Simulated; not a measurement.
According to the unnamed program at the r²SCAN level (PAW), AlN in the zinc blende structure (F-43m) relaxes to a = 4.370 Å. Al has 4 nearest neighbours from 1.89 Å (tetrahedral); N has 4 nearest neighbours from 1.89 Å (tetrahedral). Its formation energy from the elements is -1.60 eV/atom, with no fitted shifts.

It is gapped at this level: 3.94 eV (indirect). The valence maximum lies at Γ and the conduction minimum at X (3 equivalent valleys). The screened hybrid HSE06 puts the gap at 4.55 eV. The electron mass is 0.33, 0.33, 0.51 mₑ (principal values).

The bulk modulus is 210 GPa. Bader charges are Al +2.48, N -2.48 e.

Measured, for comparison: gap (eV) 5.34 [temperature not stated; as given in Daiki Deguchi, Kazunori Sato, Hiori Kino et al., Japanese Journal of Applied Physics (2016), arXiv:1512.06930] against 3.94; HSE06 4.55. The calculation is for a static lattice.

The r²SCAN relaxation kept the symmetry of its start. The references are the lowest solids computed at this level, not always the standard phases (solids in place of the gases).

Potentials: the later of the program's two PAW sets.
